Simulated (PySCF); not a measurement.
PySCF input (M06-L/def2-TZVPD):

```python
from pyscf import gto, scf, dft

mol = gto.M(
    atom='''
    Si    0.00013137    0.09379286   -0.00506959
    H    -1.28673356   -0.65435788    0.04272540
    H     1.28489441   -0.65874222    0.02824883
    ''',
    basis='def2-tzvpd',
    charge=1,
    spin=1,
    verbose=4,
)

mf = dft.UKS(mol, xc='m06l').density_fit(auxbasis='def2-universal-jkfit')
mf.grids.level = 4
mf.conv_tol = 1e-9
mf.max_cycle = 100
mf.max_memory = 1500
mf.kernel()
if not mf.converged:
    mf = mf.newton()
    mf.kernel(mf.make_rdm1())
for _ in range(2):
    mo, _, stable, _ = mf.stability(return_status=True)
    if stable:
        break
    mf.kernel(mf.make_rdm1(mo, mf.mo_occ))
mf.analyze()
```

Output:

```
PySCF version 2.14.0

[INPUT] verbose = 4
[INPUT] num. atoms = 3
[INPUT] num. electrons = 15
[INPUT] charge = 1
[INPUT] spin (= nelec alpha-beta = 2S) = 1
[INPUT] symmetry False subgroup None
[INPUT] Mole.unit = angstrom
[INPUT] Symbol           X                Y                Z      unit          X                Y                Z       unit  Magmom
[INPUT]  1 Si     0.000131370000   0.093792860000  -0.005069590000 AA    0.000248253321   0.177242817840  -0.009580136664 Bohr   0.0
[INPUT]  2 H     -1.286733560000  -0.654357880000   0.042725400000 AA   -2.431574023687  -1.236557180651   0.080739304562 Bohr   0.0
[INPUT]  3 H      1.284894410000  -0.658742220000   0.028248830000 AA    2.428098533885  -1.244842382488   0.053382552039 Bohr   0.0

nuclear repulsion = 10.1546688298867
number of shells = 25
number of NR pGTOs = 91
number of NR cGTOs = 61
basis = def2-tzvpd
ecp = {}

******** <class 'pyscf.df.df_jk.DFUKS'> ********
method = DFUKS
initial guess = minao
damping factor = 0
level_shift factor = 0
DIIS = <class 'pyscf.scf.diis.CDIIS'>
diis_start_cycle = 1
diis_space = 8
diis_damp = 0
SCF conv_tol = 1e-09
SCF conv_tol_grad = None
SCF max_cycles = 100
direct_scf = False
number electrons alpha = 8  beta = 7
XC library pyscf.dft.libxc version 7.1.2
    S. Lehtola, C. Steigemann, M. J. T. Oliveira, and M. A. L. Marques,  SoftwareX 7, 1–5 (2018)
XC functionals = m06l
    Y. Zhao and D. G. Truhlar,  J. Chem. Phys. 125, 194101 (2006)
    Y. Zhao and D. G. Truhlar,  J. Chem. Phys. 125, 194101 (2006)
    Y. Zhao and D. G. Truhlar,  Theor. Chem. Acc. 120, 215 (2008)
radial grids:
    Treutler-Ahlrichs [JCP 102, 346 (1995); DOI:10.1063/1.469408] (M4) radial grids

becke partition: Becke, JCP 88, 2547 (1988); DOI:10.1063/1.454033
pruning grids: <function nwchem_prune>
grids dens level: 4
symmetrized grids: False
atomic radii adjust function: <function treutler_atomic_radii_adjust>
small_rho_cutoff = 0
Set gradient conv threshold to 3.16228e-05
tot grids = 60336
init E= -290.448136443619
  alpha nocc = 8  HOMO = -0.207429412209953  LUMO = -0.145517545093233
  beta  nocc = 7  HOMO = -0.37162762179841  LUMO = -0.207429412209953

WARN: HOMO -0.207429412209953 >= LUMO -0.207429412209953

cycle= 1 E= -290.253793270864  delta_E= 0.194  |g|= 0.185  |ddm|= 1.35
  alpha nocc = 8  HOMO = -0.551883824603848  LUMO = -0.440608862885068
[...]
  beta  nocc = 7  HOMO = -0.608557807357911  LUMO = -0.438345461956157
  HOMO = -0.511353799969  LUMO = -0.438345461956  gap/eV = 1.98666
Extra cycle  E= -290.28143331171  delta_E= 3.98e-13  |g|= 1.25e-06  |ddm|= 9.46e-06
converged SCF energy = -290.28143331171  <S^2> = 0.75199087  2S+1 = 2.0019899
uhf_internal: lowest eigs of H = [0.14711833 0.32772956 0.34310993]
<class 'pyscf.df.df_jk.DFUKS'> wavefunction is stable in the internal stability analysis
**** SCF Summaries ****
Total Energy =                        -290.281433311709520
Nuclear Repulsion Energy =              10.154668829886663
One-electron Energy =                 -417.059303605692207
Two-electron Energy =                  116.623201464096013
Two-electron Coulomb Energy =          137.964451617220362
DFT Exchange-Correlation Energy =      -21.341250153124349
HOMO-LUMO gap [eV] =                     1.986658068359240
**** MO energy ****
                             alpha | beta                alpha | beta
MO #1   energy= -66.1922897431846  | -66.1876313040121  occ= 1 | 1
MO #2   energy= -5.60132902287041  | -5.5980278801882   occ= 1 | 1
MO #3   energy= -3.91969047860155  | -3.91573647543265  occ= 1 | 1
MO #4   energy= -3.91084095424292  | -3.90211782018404  occ= 1 | 1
MO #5   energy= -3.90495012961451  | -3.90155273825373  occ= 1 | 1
MO #6   energy= -0.783864930879417 | -0.753658636597262 occ= 1 | 1
MO #7   energy= -0.626384217025187 | -0.608557807357911 occ= 1 | 1
MO #8   energy= -0.511353799969482 | -0.438345461956157 occ= 1 | 0
MO #9   energy= -0.413283904530598 | -0.397812529206449 occ= 0 | 0
MO #10  energy= -0.239906498239707 | -0.235701512184153 occ= 0 | 0
MO #11  energy= -0.219205777089321 | -0.195764559712428 occ= 0 | 0
MO #12  energy= -0.154797777829922 | -0.131406389346873 occ= 0 | 0
MO #13  energy= -0.125802079797177 | -0.124393793541149 occ= 0 | 0
MO #14  energy= -0.121597914793001 | -0.0942976532733249 occ= 0 | 0
MO #15  energy= -0.120407844074925 | -0.089571739918829 occ= 0 | 0
MO #16  energy= -0.0888108528623928 | -0.073362187120166 occ= 0 | 0
MO #17  energy= -0.0700019673307004 | -0.0177928920950622 occ= 0 | 0
MO #18  energy= -0.0310924324061939 | -0.00851062098067012 occ= 0 | 0
MO #19  energy= -0.0249503681901215 | 0.00218483710296624 occ= 0 | 0
MO #20  energy= -0.023088267138516 | 0.0330971846076515 occ= 0 | 0
MO #21  energy= 0.019542954110859  | 0.0501308574098491 occ= 0 | 0
MO #22  energy= 0.0247673661550141 | 0.0725864620738985 occ= 0 | 0
MO #23  energy= 0.0305069226094189 | 0.0823542029884775 occ= 0 | 0
MO #24  energy= 0.0584206767238893 | 0.0841517553720433 occ= 0 | 0
MO #25  energy= 0.0744279649160386 | 0.129664278847244  occ= 0 | 0
MO #26  energy= 0.100863774183024  | 0.135882605173211  occ= 0 | 0
MO #27  energy= 0.12403190875184   | 0.137046922714658  occ= 0 | 0
MO #28  energy= 0.135603859205993  | 0.151599539975392  occ= 0 | 0
MO #29  energy= 0.153458768586898  | 0.176089602696988  occ= 0 | 0
MO #30  energy= 0.196820609445231  | 0.216180818114251  occ= 0 | 0
MO #31  energy= 0.206620683291993  | 0.217959393202569  occ= 0 | 0
MO #32  energy= 0.243322731445367  | 0.279298590959502  occ= 0 | 0
MO #33  energy= 0.348083517994478  | 0.373154350314572  occ= 0 | 0
MO #34  energy= 0.406954209327441  | 0.406661848498553  occ= 0 | 0
MO #35  energy= 0.712997650773912  | 0.712316997492116  occ= 0 | 0
MO #36  energy= 0.713485136818488  | 0.716353775474001  occ= 0 | 0
MO #37  energy= 0.717572630512943  | 0.729226788569446  occ= 0 | 0
MO #38  energy= 0.717757993039183  | 0.737932714972509  occ= 0 | 0
MO #39  energy= 0.732775409223128  | 0.742084454509445  occ= 0 | 0
MO #40  energy= 0.774124699996164  | 0.790933558077098  occ= 0 | 0
MO #41  energy= 0.776292937215185  | 0.804016394007517  occ= 0 | 0
MO #42  energy= 0.785571826600201  | 0.810847477726137  occ= 0 | 0
MO #43  energy= 0.801568004472589  | 0.821623241423927  occ= 0 | 0
MO #44  energy= 0.8159285232167    | 0.834109723366488  occ= 0 | 0
MO #45  energy= 0.874834429055841  | 0.880497034232791  occ= 0 | 0
MO #46  energy= 0.931034714119592  | 0.9466487611173    occ= 0 | 0
MO #47  energy= 1.00084409157539   | 1.01716199624354   occ= 0 | 0
MO #48  energy= 1.17602876784586   | 1.20831580332813   occ= 0 | 0
MO #49  energy= 1.2379330648393    | 1.22534417886455   occ= 0 | 0
MO #50  energy= 1.52838030371521   | 1.51557895050282   occ= 0 | 0
MO #51  energy= 1.65360946363469   | 1.65157099917528   occ= 0 | 0
MO #52  energy= 1.69037443042832   | 1.68453904864264   occ= 0 | 0
MO #53  energy= 1.87046951406404   | 1.87786234653744   occ= 0 | 0
MO #54  energy= 2.15221294339123   | 2.09854573892287   occ= 0 | 0
MO #55  energy= 2.19326638448298   | 2.13683594612467   occ= 0 | 0
MO #56  energy= 2.5246851992454    | 2.49523604809545   occ= 0 | 0
MO #57  energy= 2.75400481625738   | 2.73407185834492   occ= 0 | 0
MO #58  energy= 5.71260789886858   | 5.70635221811491   occ= 0 | 0
MO #59  energy= 5.87139213428077   | 5.87094963134376   occ= 0 | 0
MO #60  energy= 5.99646812589559   | 5.98409628168828   occ= 0 | 0
MO #61  energy= 9.73875959795019   | 9.73531721314491   occ= 0 | 0

To work with the spin densities directly, `use mulliken_meta_spin()` only printing them here.

 ** Mulliken spin pop alpha/beta on meta-lowdin orthogonal AOs **
 ** Mulliken Spin Density (per AO)  **
spin_pop of  0 Si 1s       -0.00000
spin_pop of  0 Si 2s        0.00002
spin_pop of  0 Si 3s        0.18844
spin_pop of  0 Si 4s        0.00225
spin_pop of  0 Si 5s        0.00004
spin_pop of  0 Si 6s        0.00005
spin_pop of  0 Si 2px       0.00001
spin_pop of  0 Si 2py       0.00000
spin_pop of  0 Si 2pz      -0.00002
spin_pop of  0 Si 3px       0.00522
spin_pop of  0 Si 3py       0.65778
spin_pop of  0 Si 3pz       0.00193
spin_pop of  0 Si 4px       0.00236
spin_pop of  0 Si 4py       0.01103
spin_pop of  0 Si 4pz       0.00004
spin_pop of  0 Si 5px      -0.00001
spin_pop of  0 Si 5py       0.00013
spin_pop of  0 Si 5pz       0.00000
spin_pop of  0 Si 6px      -0.00001
spin_pop of  0 Si 6py       0.00000
spin_pop of  0 Si 6pz      -0.00000
spin_pop of  0 Si 3dxy     -0.00044
spin_pop of  0 Si 3dyz      0.00001
spin_pop of  0 Si 3dz^2     0.00200
spin_pop of  0 Si 3dxz     -0.00000
spin_pop of  0 Si 3dx2-y2    0.00115
spin_pop of  0 Si 4dxy     -0.00009
spin_pop of  0 Si 4dyz     -0.00000
spin_pop of  0 Si 4dz^2     0.00013
spin_pop of  0 Si 4dxz     -0.00000
spin_pop of  0 Si 4dx2-y2    0.00017
spin_pop of  0 Si 5dxy     -0.00001
spin_pop of  0 Si 5dyz     -0.00000
spin_pop of  0 Si 5dz^2     0.00003
spin_pop of  0 Si 5dxz     -0.00000
spin_pop of  0 Si 5dx2-y2    0.00000
spin_pop of  0 Si 4f-3      0.00005
spin_pop of  0 Si 4f-2      0.00000
```
